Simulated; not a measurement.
# How far a parabola holds: energy against volume of antifluorite Mg2Si

We consider antifluorite Mg2Si, described by r²SCAN (PAW). Run with plane-wave cutoff 560 eV, 10×10×10 k mesh, Fermi–Dirac smearing 0.01 eV, scalar-relativistic PAW data made under PBE. The cell has no free parameter but its volume, all volumes share cutoff and mesh, and the runs aren't spin-polarised. Energies are free energies at the run's smearing, counted from the lowest row; static lattice.

| V (Å³/atom) | E (meV/atom) |
|---|---|
| 19.942 | ? |
| 20.366 | 6.61 |
| 20.791 | 1.60 |
| 21.215 | 0.00 |
| 21.639 | 1.48 |
| 22.064 | 5.76 |

**Question.** Using a parabola, estimate the missing E at V = 19.942 from the other rows, showing the fit.

**Answer.** With u = V - 21.2, the rows have u = -0.8340, -0.4090, 0.0150, 0.4390, 0.8640. Least squares gives E = 0.007 - 0.6864·u + 8.5828·u². Residuals (row less fit): 0.061, -0.123, 0.001, 0.120, -0.061; standard error 0.136 (degrees of freedom: 2). The fitted curve has its minimum at V = 21.2, where E = -0.01. Its curvature is d²E/dV² = 2 × 8.5828 meV/Å⁶, so B = V0·d²E/dV² × 0.1602 = 58.4 GPa. At the withheld row, u = -1.2580, so E = 0.007 - 0.6864 × (-1.2580) + 8.5828 × (-1.2580)² = 14.453 meV/atom. The calculation gives 15.38 meV/atom, 0.927 meV/atom above the prediction (6.0 % of the range of E in the table). The row lies outside the fitted rows, so this is an extrapolation. From the scatter of the fitted rows alone, a prediction at this place has a standard error of 0.322 meV/atom, so the miss is 2.9 times that.

The residuals are curvature that a parabola lacks, not noise. A solid that stiffens under compression and softens on expansion lies above the parabola at the compressed end and under it at the expanded end, as this row does. A third-order Birch-Murnaghan fit to the whole scan has B0 = 58.1 GPa. Only scans are tabulated whose curvature falls smoothly with volume, and where the parabola meets the shown rows within 5 % of their range and misses the end by 0.1 meV or more.

Measured, for comparison: bulk modulus 55 GPa (temperature not stated, no zero-point or thermal correction, sources range from 47.0 to 55.0; as tabulated in Råsander and Moram (2015), arXiv:1505.02379). Computed less measured: bulk modulus +6 % (static lattice against a measurement at unstated temperature). A static lattice is as a rule a little smaller and stiffer than an uncorrected measurement, which can account for part of this in the bulk modulus.
